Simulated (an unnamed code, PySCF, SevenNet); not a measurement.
# Ladder of methods for the equilibrium lattice constant a of grey tin (α-Sn)

Reference value: 6.477 Å (measured, static lattice: zero-point anharmonic expansion removed; as tabulated in Mejia-Rodriguez and Trickey (2018), arXiv:1807.09216).

Task: What do SevenNet-0, LDA, PBE, PBE-D3(BJ), PBE-D4, r²SCAN+SOC, r²SCAN+rVV10, r²SCAN0, Hartree–Fock, MP2, CCSD, CCSD(T) give, and how far is each from the reference?

Result: 
```json
[
 {"level (code)": "SevenNet-0", "value (Å)": "6.643", "error (%)": "+2.56"},
 {"level (code)": "LDA (unnamed code)", "value (Å)": "6.472", "error (%)": "-0.08"},
 {"level (code)": "PBE (unnamed code)", "value (Å)": "6.655", "error (%)": "+2.75"},
 {"level (code)": "PBE-D3(BJ) (unnamed code)", "value (Å)": "6.571", "error (%)": "+1.45"},
 {"level (code)": "PBE-D4 (unnamed code)", "value (Å)": "6.563", "error (%)": "+1.33"},
 {"level (code)": "r²SCAN+SOC (unnamed code)", "value (Å)": "6.564", "error (%)": "+1.34"},
 {"level (code)": "r²SCAN+rVV10 (unnamed code)", "value (Å)": "6.532", "error (%)": "+0.85"},
 {"level (code)": "r²SCAN0 (unnamed code)", "value (Å)": "6.503", "error (%)": "+0.40"},
 {"level (code)": "Hartree–Fock (unnamed code)", "value (Å)": "6.605", "error (%)": "+1.98"},
 {"level (code)": "MP2 (PySCF)", "value (Å)": "6.444 ± 0.02", "error (%)": "-0.51"},
 {"level (code)": "CCSD (PySCF)", "value (Å)": "6.447 ± 0.02", "error (%)": "-0.46"},
 {"level (code)": "CCSD(T) (PySCF)", "value (Å)": "6.470 ± 0.02", "error (%)": "-0.11"}
]
```

Once the reference is moved by up to 0.10 % (a margin picked here for doubts on the reference and the settings) and values within 0.10 % count as equal, the nearest can be LDA (-0.08 %) or CCSD(T) (-0.11 %). Farthest off among them: PBE (+2.75 %). Within 0.3 %: LDA, CCSD(T).

A ± on a computed value is a rough bar: the spread of its extrapolation, a floor set from checks against published values, or a statistical error. Cutoffs and k meshes differ between the levels. The unnamed code's density-functional and Hartree–Fock values are scalar-relativistic unless marked +SOC, with PAW data made under PBE.

Machine-learned potentials (SevenNet-0) are trained on DFT data: a solid inside that data is no test of them.

Differences are worked out from the printed values.

The unnamed code is a first-principles code.
